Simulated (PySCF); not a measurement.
# 2-methoxyethanol: NMR shifts and electronic excitations at several levels of theory, part 3 of 3

PySCF 2.14.0. Atoms count from 0. The steps go on from the part before.

## (11) Excited states and response: B3LYP/def2-SVPD

What the job is given:

```
{"job": {"kind": "uv", "xc": "B3LYP", "basis": "def2-SVPD", "ip": true}, "charge": 0, "multiplicity": 1}
C      1.822403     0.230037     0.646812
O      0.433398     0.124261     0.677418
C     -0.126406    -0.411470    -0.490857
C     -1.626395    -0.290172    -0.350221
O     -2.004157     1.040221    -0.154281
H      2.309826    -0.758582     0.533140
H      2.150966     0.671539     1.598115
H      2.169945     0.877420    -0.182526
H      0.214705     0.161829    -1.377111
H      0.176194    -1.469305    -0.634004
H     -2.115364    -0.657270    -1.266581
H     -1.956994    -0.942534     0.484334
H     -1.417504     1.371918     0.537981
```

With the program's defaults for keys left out, this is: TDDFT B3LYP/def2-SVPD, vertical, gas phase, core orbitals frozen in the response.

Standard output:

```text
coarse grid: 10392 points
cycle   1  E = -269.2132724660  dE =  4.788e-01  |g| = 7.638e-01  |ddm| = 4.505e+00
cycle   2  E = -269.0130850883  dE =  2.002e-01  |g| = 1.280e+00  |ddm| = 1.671e+00
cycle   3  E = -269.3243968148  dE = -3.113e-01  |g| = 6.898e-02  |ddm| = 1.064e+00
cycle   4  E = -269.3252453507  dE = -8.485e-04  |g| = 2.488e-02  |ddm| = 1.065e-01
cycle   5  E = -269.3253825366  dE = -1.372e-04  |g| = 8.986e-03  |ddm| = 3.498e-02
cycle   6  E = -269.3253987269  dE = -1.619e-05  |g| = 2.098e-03  |ddm| = 1.016e-02
cycle   7  E = -269.3253994879  dE = -7.609e-07  |g| = 6.244e-04  |ddm| = 2.218e-03
final grid: 99016 points
cycle   8  E = -269.3833699307  dE = -3.976e-05  |g| = 4.974e-03  |ddm| = 8.584e-02
cycle   9  E = -269.3833668590  dE =  3.072e-06  |g| = 6.280e-03  |ddm| = 1.260e-02
cycle  10  E = -269.3833759130  dE = -9.054e-06  |g| = 7.160e-04  |ddm| = 6.433e-03
cycle  11  E = -269.3833760083  dE = -9.533e-08  |g| = 1.374e-04  |ddm| = 7.128e-04
cycle  12  E = -269.3833760120  dE = -3.675e-09  |g| = 2.229e-05  |ddm| = 1.572e-04
cycle  13  E = -269.3833760120  dE = -8.538e-11  |g| = 1.044e-05  |ddm| = 3.926e-05
converged SCF energy = -269.3833760120

Static polarisability (au): isotropic 50.321, principal 45.267 48.710 56.987

Singlet excitations
state   eV       nm        f      main configurations
  1   6.9623    178.1   0.02268   H-1->L 0.84, H->L 0.14
  2   7.0837    175.0   0.01452   H->L 0.69, H->L+2 0.12, H-1->L 0.12
  3   7.5620    164.0   0.00421   H->L+2 0.71, H->L+1 0.19
  4   7.6455    162.2   0.03155   H-1->L+2 0.86, H-1->L+1 0.09
  5   7.6621    161.8   0.00846   H-1->L+1 0.62, H->L+1 0.23
  6   7.7013    161.0   0.01387   H->L+1 0.50, H-1->L+1 0.26, H->L 0.09
  7   8.1871    151.4   0.02752   H-1->L+3 0.91
  8   8.2381    150.5   0.07948   H->L+3 0.89
  9   8.4514    146.7   0.00709   H-1->L+4 0.75, H->L+4 0.16
 10   8.6446    143.4   0.01677   H->L+4 0.51, H-2->L 0.26, H-1->L+4 0.13

Triplet excitations (Tamm-Dancoff, eV): 6.8039 6.8651 7.3828 7.4335
Vertical ionisation energy (delta-SCF) = 9.9189 eV
```

It took 72 s on 1 thread of Intel Xeon Platinum 8259CL at 2.50GHz, shared host; peak memory 0.79 GiB.

In short: HOMO -7.61 eV, LUMO 0.36 eV; lowest singlet 6.96 eV.

## (12) Ultraviolet spectrum: PBE0/def2-SVPD

The job, as its differences from that of step 11:

```diff
@@ -1,2 +1,2 @@
-{"job": {"kind": "uv", "xc": "B3LYP", "basis": "def2-SVPD", "ip": true}, "charge": 0, "multiplicity": 1}
+{"job": {"kind": "uv", "xc": "PBE0", "basis": "def2-SVPD", "ip": true}, "charge": 0, "multiplicity": 1}
 C      1.822403     0.230037     0.646812
```

With the program's defaults for keys left out, this is: TDDFT PBE0/def2-SVPD, vertical, gas phase, core orbitals frozen in the response.

Standard output:

```text
coarse grid: 10392 points
cycle   1  E = -268.9340431802  dE =  4.856e-01  |g| = 6.889e-01  |ddm| = 4.216e+00
cycle   2  E = -268.8173793316  dE =  1.167e-01  |g| = 1.050e+00  |ddm| = 1.451e+00
cycle   3  E = -269.0251869996  dE = -2.078e-01  |g| = 5.654e-02  |ddm| = 8.769e-01
cycle   4  E = -269.0257581634  dE = -5.712e-04  |g| = 1.827e-02  |ddm| = 7.939e-02
cycle   5  E = -269.0258275776  dE = -6.941e-05  |g| = 7.402e-03  |ddm| = 2.597e-02
cycle   6  E = -269.0258379903  dE = -1.041e-05  |g| = 1.758e-03  |ddm| = 7.541e-03
cycle   7  E = -269.0258385504  dE = -5.601e-07  |g| = 4.598e-04  |ddm| = 1.920e-03
final grid: 99016 points
cycle   8  E = -269.0746282785  dE = -2.732e-05  |g| = 1.054e-02  |ddm| = 8.001e-02
cycle   9  E = -269.0746095046  dE =  1.877e-05  |g| = 1.466e-02  |ddm| = 2.180e-02
cycle  10  E = -269.0746502597  dE = -4.076e-05  |g| = 1.193e-03  |ddm| = 1.206e-02
cycle  11  E = -269.0746505904  dE = -3.307e-07  |g| = 9.343e-05  |ddm| = 1.239e-03
cycle  12  E = -269.0746505919  dE = -1.526e-09  |g| = 5.313e-05  |ddm| = 2.054e-04
cycle  13  E = -269.0746505924  dE = -4.652e-10  |g| = 2.104e-05  |ddm| = 6.265e-05
converged SCF energy = -269.0746505924

Static polarisability (au): isotropic 49.689, principal 44.665 48.049 56.352

Singlet excitations
state   eV       nm        f      main configurations
  1   7.2099    172.0   0.02375   H-1->L 0.57, H->L 0.40
  2   7.3483    168.7   0.01338   H->L 0.43, H-1->L 0.30, H->L+2 0.13
  3   7.8579    157.8   0.00329   H->L+2 0.56, H->L+1 0.23
  4   7.9260    156.4   0.04271   H-1->L+2 0.76, H->L+2 0.17
  5   7.9685    155.6   0.00450   H-1->L+1 0.54, H->L+1 0.40
  6   8.0502    154.0   0.01895   H-1->L+1 0.34, H->L+1 0.29, H->L 0.10
  7   8.4667    146.4   0.03899   H-1->L+3 0.59, H->L+3 0.39
  8   8.5442    145.1   0.07384   H->L+3 0.56, H-1->L+3 0.37
  9   8.7008    142.5   0.00767   H-1->L+4 0.48, H->L+4 0.37
 10   8.9392    138.7   0.01360   H-2->L 0.78, H-2->L+2 0.09

Triplet excitations (Tamm-Dancoff, eV): 7.0077 7.0815 7.6530 7.6559
Vertical ionisation energy (delta-SCF) = 9.9336 eV
```

Wall time 67 s (1 thread of Intel Xeon Platinum 8259CL at 2.50GHz, shared host); peak memory 0.72 GiB.

Key values: HOMO -7.84 eV, LUMO 0.67 eV; lowest singlet 7.21 eV.

## (13) Excited states and response: BHandHLYP/def2-SVPD

The job, as its differences from that of step 12:

```diff
@@ -1,2 +1,2 @@
-{"job": {"kind": "uv", "xc": "PBE0", "basis": "def2-SVPD", "ip": true}, "charge": 0, "multiplicity": 1}
+{"job": {"kind": "uv", "xc": "BHandHLYP", "basis": "def2-SVPD", "ip": true}, "charge": 0, "multiplicity": 1}
 C      1.822403     0.230037     0.646812
```

With the program's defaults for keys left out, this is: TDDFT BHandHLYP/def2-SVPD, vertical, gas phase, core orbitals frozen in the response.

Standard output:

```text
coarse grid: 10392 points
cycle   1  E = -269.0956018164  dE =  5.761e-01  |g| = 6.726e-01  |ddm| = 4.221e+00
cycle   2  E = -269.0797834233  dE =  1.582e-02  |g| = 7.560e-01  |ddm| = 1.217e+00
cycle   3  E = -269.1836036519  dE = -1.038e-01  |g| = 4.653e-02  |ddm| = 6.198e-01
cycle   4  E = -269.1840422977  dE = -4.386e-04  |g| = 9.099e-03  |ddm| = 5.868e-02
cycle   5  E = -269.1840586349  dE = -1.634e-05  |g| = 4.417e-03  |ddm| = 1.765e-02
cycle   6  E = -269.1840624754  dE = -3.841e-06  |g| = 8.867e-04  |ddm| = 4.278e-03
final grid: 99016 points
cycle   7  E = -269.2222136280  dE = -1.821e-05  |g| = 2.365e-03  |ddm| = 5.156e-02
cycle   8  E = -269.2222141520  dE = -5.240e-07  |g| = 1.961e-03  |ddm| = 6.605e-03
cycle   9  E = -269.2222149694  dE = -8.174e-07  |g| = 2.596e-04  |ddm| = 2.057e-03
cycle  10  E = -269.2222149790  dE = -9.606e-09  |g| = 1.484e-04  |ddm| = 3.556e-04
cycle  11  E = -269.2222149838  dE = -4.783e-09  |g| = 8.198e-06  |ddm| = 1.645e-04
cycle  12  E = -269.2222149838  dE = -2.797e-11  |g| = 4.597e-06  |ddm| = 1.886e-05
converged SCF energy = -269.2222149838

Static polarisability (au): isotropic 47.887, principal 43.200 46.375 54.086

Singlet excitations
state   eV       nm        f      main configurations
  1   7.9323    156.3   0.03020   H->L 0.75, H-1->L 0.16
  2   8.0215    154.6   0.00829   H-1->L+2 0.38, H-1->L 0.33, H->L+2 0.09
  3   8.6422    143.5   0.00314   H-1->L+1 0.26, H->L+2 0.26, H->L+1 0.20
  4   8.7084    142.4   0.05618   H->L+2 0.47, H-1->L+2 0.29
  5   8.8073    140.8   0.00573   H->L+1 0.60, H-1->L+1 0.27
  6   9.0575    136.9   0.04215   H-1->L 0.27, H-1->L+1 0.21, H-1->L+3 0.12
  7   9.2664    133.8   0.05589   H->L+3 0.79, H-1->L+3 0.14
  8   9.4069    131.8   0.06894   H-1->L+3 0.60, H->L+3 0.10
  9   9.4845    130.7   0.00652   H->L+4 0.40, H->L+7 0.12, H-1->L+4 0.09
 10   9.6372    128.7   0.01152   H-2->L 0.52, H-2->L+2 0.23, H-2->L+1 0.14

Triplet excitations (Tamm-Dancoff, eV): 7.6825 7.7004 8.3531 8.4216
Vertical ionisation energy (delta-SCF) = 10.4446 eV
```

It took 95 s on 1 thread of Intel Xeon Platinum 8259CL at 2.50GHz, shared host; peak memory 0.72 GiB.

In short: HOMO -9.42 eV, LUMO 1.13 eV; lowest singlet 7.93 eV.

## (14) Excited states and response: CAM-B3LYP/def2-SVPD

The job, as its differences from that of step 13:

```diff
@@ -1,2 +1,2 @@
-{"job": {"kind": "uv", "xc": "BHandHLYP", "basis": "def2-SVPD", "ip": true}, "charge": 0, "multiplicity": 1}
+{"job": {"kind": "uv", "xc": "CAM-B3LYP", "basis": "def2-SVPD", "ip": true}, "charge": 0, "multiplicity": 1}
 C      1.822403     0.230037     0.646812
```

Level: TDDFT CAM-B3LYP/def2-SVPD, vertical, gas phase, core orbitals frozen in the response.

Standard output:

```text
coarse grid: 10392 points
cycle   1  E = -269.0977904414  dE =  5.826e-01  |g| = 7.368e-01  |ddm| = 4.375e+00
cycle   2  E = -269.0415476851  dE =  5.624e-02  |g| = 9.478e-01  |ddm| = 1.359e+00
cycle   3  E = -269.2010975982  dE = -1.595e-01  |g| = 4.335e-02  |ddm| = 7.157e-01
cycle   4  E = -269.2014618949  dE = -3.643e-04  |g| = 9.189e-03  |ddm| = 6.088e-02
cycle   5  E = -269.2014772019  dE = -1.531e-05  |g| = 5.658e-03  |ddm| = 1.881e-02
cycle   6  E = -269.2014829726  dE = -5.771e-06  |g| = 9.253e-04  |ddm| = 4.739e-03
final grid: 99016 points
cycle   7  E = -269.2609918649  dE = -3.021e-05  |g| = 3.180e-03  |ddm| = 5.092e-02
cycle   8  E = -269.2609921935  dE = -3.286e-07  |g| = 3.160e-03  |ddm| = 8.194e-03
cycle   9  E = -269.2609941335  dE = -1.940e-06  |g| = 4.413e-04  |ddm| = 3.033e-03
cycle  10  E = -269.2609941663  dE = -3.281e-08  |g| = 1.734e-04  |ddm| = 5.220e-04
cycle  11  E = -269.2609941732  dE = -6.900e-09  |g| = 1.040e-05  |ddm| = 2.306e-04
cycle  12  E = -269.2609941732  dE = -4.218e-11  |g| = 7.325e-06  |ddm| = 2.567e-05
converged SCF energy = -269.2609941732

Static polarisability (au): isotropic 49.399, principal 44.597 47.853 55.747

Singlet excitations
state   eV       nm        f      main configurations
  1   7.3734    168.2   0.02296   H->L 0.70, H-1->L 0.20
  2   7.5005    165.3   0.00951   H-1->L+2 0.35, H-1->L 0.32, H->L+2 0.10
  3   8.1288    152.5   0.00212   H->L+2 0.31, H-1->L+1 0.26, H->L+1 0.20
  4   8.1862    151.5   0.05676   H->L+2 0.43, H-1->L+2 0.36, H-1->L+1 0.09
  5   8.3097    149.2   0.00486   H->L+1 0.60, H-1->L+1 0.26
  6   8.5721    144.6   0.03548   H-1->L+3 0.24, H-1->L 0.22, H-1->L+1 0.14
  7   8.6881    142.7   0.05488   H->L+3 0.77, H-1->L+3 0.16
  8   8.8749    139.7   0.06090   H-1->L+3 0.46, H->L+3 0.12, H-1->L 0.09
  9   8.9791    138.1   0.00473   H->L+4 0.40, H-1->L+4 0.12, H->L+7 0.11
 10   9.1424    135.6   0.01176   H-2->L 0.51, H-2->L+2 0.25, H-2->L+1 0.14

Triplet excitations (Tamm-Dancoff, eV): 7.1689 7.1927 7.8964 7.9502
Vertical ionisation energy (delta-SCF) = 10.2494 eV
```

It took 90 s on 1 thread of Intel Xeon Platinum 8259CL at 2.50GHz, shared host; peak memory 0.82 GiB.

Key values: HOMO -9.32 eV, LUMO 1.28 eV; lowest singlet 7.37 eV.

## (15) Side by side: NMR shifts

Shifts (ppm) of some atoms, chosen among heavy atoms and hydrogens apart, means over like atoms, with basis size and wall time:

```
             run    C2    C3    C0   H10   H12    O4    O1  functions   time
    PBE0/cc-pVDZ  73.4  60.3  56.7  3.47  0.61  23.7  19.1        110   12 s
    PBE0/cc-pVTZ  75.6  62.9  59.0  3.55  1.35  24.3  17.7        262   38 s
PBE0/aug-cc-pVDZ  72.5  60.7  56.3  3.67  1.42  20.3  13.8        187   25 s
   PBE0/IGLO-III  77.5  64.7  60.5  3.61  1.45  19.7  13.0        255   37 s
   PBE0/pcSseg-0  79.2  65.2  62.9  3.98  0.47  14.0  -0.3         61  5.8 s
```

## (16) Side by side: electronic excitations

Excitations and ground-state properties, with basis size and wall time:

```
                run  lowest singlet (eV)  brightest (eV)      f  gap (eV)  α (Å³)  μ (D)  functions  time
       HF/def2-SVPD                 9.21           10.60  0.162     14.47    6.75   2.70        170  16 s
      LDA/def2-SVPD                 6.26            7.43  0.060      6.19    7.87   2.44        170  56 s
      PBE/def2-SVPD                 6.23            7.37  0.046      6.16    7.77   2.34        170  89 s
    B3LYP/def2-SVPD                 6.96            8.24  0.079      7.97    7.46   2.48        170  72 s
     PBE0/def2-SVPD                 7.21            8.54  0.074      8.50    7.36   2.46        170  67 s
BHandHLYP/def2-SVPD                 7.93            9.41  0.069     10.54    7.10   2.60        170  95 s
CAM-B3LYP/def2-SVPD                 7.37            8.87  0.061     10.60    7.32   2.58        170  90 s
```

Measured dipole: 2.04 D (unstated (gas or solution; conformer average); Muller, Mokrushina, Arlt, J. Chem. Eng. Data 57 (2012) 1231, supporting information).

## (17) Results

This closing draws on all 3 parts.

| quantity | value |
| --- | --- |
| point group | C1 |
| rotational constants (main isotopes) | 12.85, 2.85, 2.54 GHz |
| ¹³C shifts against TMS (PBE0/cc-pVDZ) | 73.4, 60.3, 56.7 ppm |
| ¹H shifts against TMS (PBE0/cc-pVDZ, means over atoms taken as alike) | 3.47, 3.21, 3.04, 0.61 ppm |
| ¹⁷O shifts against H2O (PBE0/cc-pVDZ) | 23.7, 19.1 ppm |
| lowest singlet (HF/def2-SVPD) | 9.21 eV (135 nm), f = 0.005 |
| brightest single state of those computed | state 6, 10.60 eV, f = 0.162 |
| lowest triplet | 8.69 eV |
| vertical ionisation energy (ΔSCF) | 9.29 eV |
| range of the shift of O1 | -0.3 to 19.1 ppm |
| range of the lowest singlet | 6.23 to 9.21 eV |

Single values in the summary come from the first run of each kind that ended normally (PBE0/cc-pVDZ; HF/def2-SVPD), which need not be the best level. The start was shaken at random, so part of the energy gained undoes that. At PBE0/cc-pVDZ: Shielding is most anisotropic at C0 (span 83 ppm, paramagnetic term -103 ppm). The first singlet state (HOMO−1→LUMO+2 0.38, HOMO−1→LUMO 0.16) lies at 9.21 eV and is weak; of the 10 states computed, the strongest absorption comes from state 6 at 10.60 eV. The lowest triplet lies 0.52 eV below the lowest singlet (triplets in Tamm-Dancoff, singlets in full TDDFT). At HF/def2-SVPD, the highest states lie near or above the ionisation energy, where they hang on the basis. ΔSCF puts the ionisation energy at 9.29 eV, 2.60 eV below −ε(HOMO). The dipole moment, 2.70 D, compares with 2.04 D measured (one conformer here). Across the 5 runs the shift of O1 moves most, between -0.3 (PBE0/pcSseg-0) and 19.1 ppm (PBE0/cc-pVDZ). The lowest singlet runs from 6.23 eV (PBE/def2-SVPD) to 9.21 eV (HF/def2-SVPD), while the orbital gap spans 6.16 to 14.47 eV. The lowest state need not be the same one in every run. The runs solved for a few states only, so the brightest column depends on that window. For the measured dipole, PBE/def2-SVPD misses least (0.30 D, 89 s) and HF/def2-SVPD most (0.66 D, 16 s). One molecule ranks no method: errors cancel, and vibration and temperature are missing from all runs.
